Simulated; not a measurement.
**CHBSi (singlet): correlated methods under varied settings**

What do other methods and options give for CHBSi (singlet) at this geometry, and how long do they take?

Computed with an electronic-structure code, Gaussian basis. Level: the settings change from run to run.

9 further runs of the same task are left out: 3 that didn't finish, 6 set aside as unsound or not needed.

## (1) What is computed

The geometry is a PBE0/def2-TZVP stationary point (not a proven minimum).

4 atoms, charge 0, spin multiplicity 1.

Atoms are counted from 1 here; the program's logs count them from 0.

Bond lengths: B1–C3 1.366 Å, B1–H4 1.176 Å, Si2–C3 1.685 Å. Angles: C3–B1–H4 178.2°, B1–C3–Si2 107.1°.

## (2) HF/cc-pVDZ

The input, in.yaml:

```yaml
crystal:
  periodic: [false, false, false]
  atoms:
    - {symbol: B, position_ang: [0.000000, -0.241563, 1.545580]}
    - {symbol: Si, position_ang: [0.000000, -0.163599, -0.914026]}
    - {symbol: C, position_ang: [0.000000, 0.684873, 0.541816]}
    - {symbol: H, position_ang: [0.000000, -1.011482, 2.434693]}
basis:
  gaussian: {orbitals: cc-pVDZ}
magnetization: {spin_polarized: false}
hamiltonian: {xc: hf}
output: {forces: true, orbitals: {seedname: orbitals}}
```

Run with:

```
$ dft run in.yaml --threads 1 --pin off --events-out ev --progress --plain --max-ram 2393MiB
```

What it wrote:

```text
Functional definition: HF
  name "HF"
  cite "Fock, Z. Phys. 61, 126 (1930) doi:10.1007/BF01340294"
  parent pbe
  exchange = exact_x
  correlation = 0
493 factors; integrals over basis functions are off by at most 9.4e-4 eV
mean field evaluation 1: about -9574.1766 eV, gradient 3.3e1 eV
mean field evaluation 2: about -9574.1805 eV, gradient 3.3e1 eV
mean field evaluation 4: about -9577.3711 eV, gradient 2.9e0 eV
mean field evaluation 8: about -9577.4147 eV, gradient 1.1e-4 eV
mean field -9577.41466073 eV, -351.9634969772 hartree, gradient 2.5e-5 eV, S^2 0.000000; 0 other end points of the search recorded, 0 dependent functions left out
the calculation of the forces begins
reference -9577.41466073 eV, -351.9634969772 hartree; 13, 13 occupied and 38, 38 virtual orbitals, 493 factors
Total energy: -9577.41466073 eV, -351.9634969772 hartree
Atom 0 at     0.000000    -0.241563     1.545580 Å, force     0.000000     0.000726     0.146740 eV/Å
Atom 1 at     0.000000    -0.163599    -0.914026 Å, force     0.000000     0.163624     0.011237 eV/Å
Atom 2 at     0.000000     0.684873     0.541816 Å, force    -0.000000    -0.157404    -0.219961 eV/Å
Atom 3 at     0.000000    -1.011482     2.434693 Å, force    -0.000000    -0.006946     0.061985 eV/Å
Dipole moment:    -0.000000    -0.354132    -0.036486 e Å
```

It took 0.39 s on 1 thread of Arm Neoverse V2, shared host.

## (3) HF/cc-pVDZ

in.yaml, as its differences from that of step 2:

```diff
@@ -9,3 +9,3 @@
   gaussian: {orbitals: cc-pVDZ}
-magnetization: {spin_polarized: false}
+magnetization: {spin_polarized: true, initial_magnetization: 0}
 hamiltonian: {xc: hf}
```

Launched as before.

What it wrote:

```text
Functional definition: HF
  name "HF"
  cite "Fock, Z. Phys. 61, 126 (1930) doi:10.1007/BF01340294"
  parent pbe
  exchange = exact_x
  correlation = 0
493 factors; integrals over basis functions are off by at most 9.4e-4 eV
mean field evaluation 1: about -9574.1766 eV, gradient 2.3e1 eV
mean field evaluation 2: about -9574.1805 eV, gradient 2.3e1 eV
mean field evaluation 4: about -9577.3711 eV, gradient 2.1e0 eV
mean field evaluation 8: about -9577.4147 eV, gradient 8.5e-4 eV
mean field evaluation 16: about -9577.1827 eV, gradient 1.4e0 eV
mean field evaluation 32: about -9569.2745 eV, gradient 1.4e1 eV
mean field -9577.41466073 eV, -351.9634969772 hartree, gradient 2.6e-5 eV, S^2 0.000000; 0 other end points of the search recorded, 0 dependent functions left out
the calculation of the forces begins
reference -9577.41466073 eV, -351.9634969772 hartree; 13, 13 occupied and 38, 38 virtual orbitals, 493 factors
Total energy: -9577.41466073 eV, -351.9634969772 hartree
Atom 0 at     0.000000    -0.241563     1.545580 Å, force     0.000000     0.000727     0.146741 eV/Å
Atom 1 at     0.000000    -0.163599    -0.914026 Å, force     0.000000     0.163625     0.011237 eV/Å
Atom 2 at     0.000000     0.684873     0.541816 Å, force    -0.000000    -0.157405    -0.219963 eV/Å
Atom 3 at     0.000000    -1.011482     2.434693 Å, force    -0.000000    -0.006947     0.061985 eV/Å
Dipole moment:    -0.000000    -0.354133    -0.036485 e Å
```

Wall time 0.69 s (1 thread of Arm Neoverse V2, shared host).

From the report: ⟨S²⟩ of the determinant 0.000 (pure singlet: 0.00).

## (4) CISD/cc-pVDZ

in.yaml, as its differences from that of step 3:

```diff
@@ -9,4 +9,3 @@
   gaussian: {orbitals: cc-pVDZ}
-magnetization: {spin_polarized: true, initial_magnetization: 0}
-hamiltonian: {xc: hf}
-output: {forces: true, orbitals: {seedname: orbitals}}
+correlation: {active_space: {ras: {orbitals: [6, 0, 38], electrons: 12, max_holes: 2, max_particles: 2}, fixed_orbitals: true}}
+output: {forces: true}
```

The command is unchanged.

What it wrote:

```text
Functional definition: HF
  name "HF"
  cite "Fock, Z. Phys. 61, 126 (1930) doi:10.1007/BF01340294"
  parent pbe
  exchange = exact_x
  correlation = 0
493 factors; integrals over basis functions are off by at most 9.4e-4 eV
mean field evaluation 1: about -9574.1766 eV, gradient 3.3e1 eV
mean field evaluation 2: about -9574.1805 eV, gradient 3.3e1 eV
mean field evaluation 4: about -9577.3711 eV, gradient 2.9e0 eV
mean field evaluation 8: about -9577.4147 eV, gradient 1.1e-4 eV
mean field -9577.41466073 eV, -351.9634969772 hartree, gradient 1.4e-6 eV, S^2 0.000000; 0 other end points of the search recorded, 0 dependent functions left out
reference -9577.41466073 eV, -351.9634969772 hartree; 13, 13 occupied and 38, 38 virtual orbitals, 493 factors
state -9584.80992773 eV, -352.2352680265 hartree
the calculation of the forces begins
Total energy: -9584.80992773 eV, -352.2352680265 hartree
Atom 0 at     0.000000    -0.241563     1.545580 Å, force    -0.000000    -0.408354     0.431879 eV/Å
Atom 1 at     0.000000    -0.163599    -0.914026 Å, force    -0.000000    -0.262040    -0.471785 eV/Å
Atom 2 at     0.000000     0.684873     0.541816 Å, force     0.000000     0.826240    -0.150849 eV/Å
Atom 3 at     0.000000    -1.011482     2.434693 Å, force    -0.000000    -0.155845     0.190754 eV/Å
Dipole moment:    -0.000000    -0.296864    -0.063435 e Å
```

Wall time 1.9 s (1 thread of Arm Neoverse V2, shared host).

From the report: 38,785 determinants.

## (5) HF/6-31G*

in.yaml, as its differences from that of step 4:

```diff
@@ -8,4 +8,5 @@
 basis:
-  gaussian: {orbitals: cc-pVDZ}
-correlation: {active_space: {ras: {orbitals: [6, 0, 38], electrons: 12, max_holes: 2, max_particles: 2}, fixed_orbitals: true}}
-output: {forces: true}
+  gaussian: {orbitals: "6-31G*", fitting: {mean_field: def2-universal-jkfit}}
+magnetization: {spin_polarized: false}
+hamiltonian: {xc: hf}
+output: {forces: true, orbitals: {seedname: orbitals}}
```

The command is unchanged.

What it wrote:

```text
Functional definition: HF
  name "HF"
  cite "Fock, Z. Phys. 61, 126 (1930) doi:10.1007/BF01340294"
  parent pbe
  exchange = exact_x
  correlation = 0
296 factors; integrals over basis functions are off by at most 6.6e-2 eV
mean field evaluation 1: about -9573.7826 eV, gradient 3.2e1 eV
mean field evaluation 2: about -9575.1228 eV, gradient 2.4e1 eV
mean field evaluation 4: about -9576.7674 eV, gradient 3.9e-1 eV
mean field evaluation 8: about -9576.7685 eV, gradient 2.5e-5 eV
mean field -9576.76845181 eV, -351.9397492371 hartree, gradient 2.5e-5 eV, S^2 0.000000; 0 other end points of the search recorded, 0 dependent functions left out
the calculation of the forces begins
reference -9576.76845181 eV, -351.9397492371 hartree; 13, 13 occupied and 38, 38 virtual orbitals, 296 factors
Total energy: -9576.76845181 eV, -351.9397492371 hartree
Atom 0 at     0.000000    -0.241563     1.545580 Å, force    -0.000000     0.108294     0.014582 eV/Å
Atom 1 at     0.000000    -0.163599    -0.914026 Å, force    -0.000000     0.391514     0.501786 eV/Å
Atom 2 at     0.000000     0.684873     0.541816 Å, force     0.000000    -0.623443    -0.391389 eV/Å
Atom 3 at     0.000000    -1.011482     2.434693 Å, force    -0.000000     0.123635    -0.124978 eV/Å
Dipole moment:     0.000000    -0.341386    -0.004803 e Å
```

It took 0.15 s on 1 thread of Arm Neoverse V2, shared host.

## (6) HF/STO-3G

in.yaml, as its differences from that of step 5:

```diff
@@ -8,4 +8,4 @@
 basis:
-  gaussian: {orbitals: "6-31G*", fitting: {mean_field: def2-universal-jkfit}}
-magnetization: {spin_polarized: false}
+  gaussian: {orbitals: STO-3G}
+magnetization: {spin_polarized: true, initial_magnetization: 0}
 hamiltonian: {xc: hf}
```

Launched as before.

What it wrote:

```text
Functional definition: HF
  name "HF"
  cite "Fock, Z. Phys. 61, 126 (1930) doi:10.1007/BF01340294"
  parent pbe
  exchange = exact_x
  correlation = 0
238 factors; integrals over basis functions are off by at most 6.5e-5 eV
mean field evaluation 1: about -9461.7403 eV, gradient 1.8e1 eV
mean field evaluation 2: about -9461.7541 eV, gradient 1.8e1 eV
mean field evaluation 4: about -9464.0258 eV, gradient 1.4e0 eV
mean field evaluation 8: about -9464.0538 eV, gradient 1.5e-2 eV
mean field evaluation 16: about -9463.5116 eV, gradient 3.1e0 eV
mean field evaluation 32: about -9464.0489 eV, gradient 1.2e-1 eV
mean field -9464.05384806 eV, -347.7975639502 hartree, gradient 1.1e-5 eV, S^2 0.000000; 0 other end points of the search recorded, 0 dependent functions left out
the calculation of the forces begins
reference -9464.05384806 eV, -347.7975639502 hartree; 13, 13 occupied and 7, 7 virtual orbitals, 238 factors
Total energy: -9464.05384806 eV, -347.7975639502 hartree
Atom 0 at     0.000000    -0.241563     1.545580 Å, force     0.000000     1.662143    -2.530995 eV/Å
Atom 1 at     0.000000    -0.163599    -0.914026 Å, force    -0.000000     0.917234     2.165933 eV/Å
Atom 2 at     0.000000     0.684873     0.541816 Å, force    -0.000000    -3.330685     1.100811 eV/Å
Atom 3 at     0.000000    -1.011482     2.434693 Å, force    -0.000000     0.751308    -0.735749 eV/Å
Dipole moment:    -0.000000    -0.259132    -0.341265 e Å
```

It took 0.18 s on 1 thread of Arm Neoverse V2, shared host.

From the report: ⟨S²⟩ of the determinant 0.000 (pure singlet: 0.00).

(Part 1 of 2 ends here.)
